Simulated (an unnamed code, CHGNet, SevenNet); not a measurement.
**Ladder of methods for the TO(Γ) frequency of rock-salt LiH**

Reference value: 592 cm⁻¹ (measured, temperature not stated, no zero-point or thermal correction, sources range from 590 to 614; as tabulated in arXiv:2311.05107).

| level (code) | value (cm⁻¹) | cell (Å³/atom) |
|---|---|---|
| CHGNet-r²SCAN (CHGNet) | 197 | 7.96 |
| SevenNet-0 (SevenNet) | (withheld) | 8.05 |
| SevenNet-l3i5 (SevenNet) | 583 | 8.05 |
| LDA (unnamed code) | (withheld) | 7.46 |
| PBE (unnamed code) | 584 | 8.04 |
| r²SCAN (unnamed code) | 606 | 8.03 |

Problem. Some entries are withheld; supply them.

Solution. 
- SevenNet-0 (SevenNet), value (cm⁻¹): 480
- LDA (unnamed code), value (cm⁻¹): 648

Differences against the reference: CHGNet-r²SCAN -67 %, SevenNet-0 -18.9 %, SevenNet-l3i5 -1.5 %, LDA +9.5 %, PBE -1.4 %, r²SCAN +2.4 %.

Nearest, and too close to rank with a margin of 3.6 % (twice that across the reference) picked here for doubts on the reference and the settings, and for temperature and zero-point motion: PBE (-1.4 %), SevenNet-l3i5 (-1.5 %), r²SCAN (+2.4 %). CHGNet-r²SCAN (-67 %) misses by most, and it also gives imaginary frequencies away from Γ, so rock-salt LiH is dynamically unstable at that level. Within 10 %: SevenNet-l3i5, LDA, PBE, r²SCAN.

The reference has no zero-point or thermal correction, while the calculations are for a static lattice, so the differences are not the levels' errors alone.  Each level is taken at its own relaxed cell. Cutoffs differ between the levels. The unnamed code's density-functional and Hartree–Fock values are scalar-relativistic unless marked +SOC, with PAW data made under PBE.

Machine-learned potentials (CHGNet-r²SCAN, SevenNet-0, SevenNet-l3i5) are trained on DFT data, which may include these solids.

Differences are worked out from the printed values.
